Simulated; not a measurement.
Lattice thermal conductivity (direction average) of zinc blende ZnSe from the linearised phonon Boltzmann equation (three-phonon plus isotope scattering), LDA density-functional theory (plane waves, PAW); third-order constants from a 54-atom supercell out to 5.1 Å, harmonic mesh 6×6×6, k mesh 6×6×6, scattering mesh 15×15×15. Dynamical quadrupoles are not included in the interpolation of the phonons between the solved wave vectors. Unless called populations, κ holds the coherence term between modes besides the Boltzmann populations.

```csv
T (K),κ (W/m/K)
200,36.4
250,28.9
300,?
400,18.2
500,14.6
600,12.3
800,9.30
1000,7.50
```

Task: Fit a power law y = A x^b to κ (y) against T (x) over the rows shown, predict the withheld row, and say how far to trust it.

Result: With u = ln x and v = ln y, the means are 6.145 and 2.756, Σ(u−ū)(v−v̄) = -2.028 and Σ(u−ū)² = 2.071, so the slope is -0.979 and the intercept 8.774. The largest residual of the fit is 0.32. At x = 300 it predicts 24.3; the computed value is 24.1, so the interpolation misses by +0.2 (+0.6 %). The form of the fit is imposed, not derived, and one withheld row is a single test of it.

Computed at 300 K against measurement: lattice thermal conductivity 24.1 computed, 19 measured W/(m K) (+27 %; Cormac Toher, Corey Oses, Jose J. Plata et al., Physical Review Materials (2017), arXiv:1611.05714).  

Supercell, cutoff and meshes were set by a common rule and not converged for this crystal in particular.

Whether this phase is the stable one at each condition was not tested.

The PAW data sets were generated under PBE and serve the other functionals too.

The program is an electronic-structure code.
